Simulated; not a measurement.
Nb3Sn (A15 (Cr3Si type), space group No. 223), PBEsol (plane waves, PAW), all energies at zero smearing, with the estimated change up to a 700 eV cutoff added, with one set of potentials and settings (totals compare only within such a set). Cell of 8 atoms (6 Nb, 2 Sn): -38874.317 eV.

| element | reference phase | E (eV/atom) |
|---|---|---|
| Nb | Im-3m, 1 atoms in the cell | -4495.4840 |
| Sn | I4_1/amd, 2 atoms in the cell | -5949.8528 |

Formation energy per atom, worked out: (-38874.317 − 6×(-4495.4840) − 2×(-5949.8528))/8 = -0.213 eV/atom (-21 kJ per mol of atoms), at 0 K, without zero-point energy or fitted corrections.

Measured, for comparison: ΔH_f (eV/atom) -0.16 [room temperature; 298 K; as given in Amanda Wang, Ryan Kingsbury, Matthew McDermott et al., Scientific Reports (2021), doi:10.1038/s41598-021-94550-5] against -0.21. The calculation is for a static lattice.

Space group Pm-3n (A15 (Cr3Si type)). Symmetry was held in the PBEsol relaxation. The run is not spin-polarised. The references are the lowest solids computed at this level, not always the standard phases. Spin–orbit coupling is left out wherever it is not named.

Potentials: the earlier of the program's two PAW sets. The files were generated under PBE; for other functionals the program regenerates the frozen cores, and for LDA and PBEsol the local potential too.
